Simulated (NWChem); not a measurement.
**C2H5N (N-methylmethanimine): PBE/def2-SVP**

Wanted: the charge distribution of C2H5N (N-methylmethanimine). 

The calculation is run with NWChem 7.3.0.

2 further runs of the same task are left out: 1 that didn't finish, 1 set aside as unsound or not needed.

### Step 1. Starting point

The species is C2H5N (8 atoms), meant as a singlet with charge 0. SMILES: `C=NC`. The coordinates come from a PBE0-D4/def2-TZVP relaxation.

Bond lengths: C1–N2 1.257 Å, N2–C3 1.439 Å, C1–H4 1.100 Å, C1–H5 1.090 Å, C3–H6 1.100 Å, C3–H7 1.093 Å, C3–H8 1.093 Å. Angles: C1–N2–C3 117.9°, N2–C1–H4 123.2°, N2–C1–H5 119.4°, N2–C3–H6 113.7°, N2–C3–H7 109.0°, N2–C3–H8 109.1°, H4–C1–H5 117.3°, H6–C3–H7 109.1°, H6–C3–H8 109.1°, H7–C3–H8 106.7°.

### Step 2. Energy and one-electron properties at PBE/def2-SVP

Contents of calc.nw:

```
start calc
memory total 2200 mb

geometry units angstrom noautosym nocenter noautoz
C     -0.710300     0.748600    -0.789300
N      0.446000     0.313400    -0.558400
C      0.623700    -0.564000     0.568100
H     -1.585200     0.492200    -0.173900
H     -0.872600     1.413800    -1.636900
H     -0.302900    -0.759200     1.127700
H      1.036200    -1.514100     0.218000
H      1.365100    -0.130600     1.244700
end

basis spherical bse
C library def2-SVP
N library def2-SVP
H library def2-SVP
end

dft
xc xpbe96 cpbe96
grid coarse
convergence energy 1e-08
maxiter 100
mulliken
noprint "final vectors analysis"
end

property
dipole
quadrupole
mulliken
end

task dft property
```

Command:

```console
nwchem calc.nw > calc.out
```

What values should one expect? Wanted: total energy; dipole moment.

Computed results:

At PBE/def2-SVP:

| quantity | value |
| --- | --- |
| total energy | -133.66050 Eh |
| dipole moment | 1.28 D |

Mulliken charges run from -0.19 on N2 to +0.06 on C3. The measured dipole moment is 1.53 D (NIST CCCBDB); the computed value is 0.25 D (16 %) too low.

**Sources of the measured values.**

From NIST CCCBDB, for the gas: dipole moment 1.53 D.

Run time: the NWChem run behind this (8 atoms in its input) needed 13 s of wall time on one thread of Intel Xeon Platinum 8259CL (Skylake/Cascade Lake). The host was shared with other jobs.
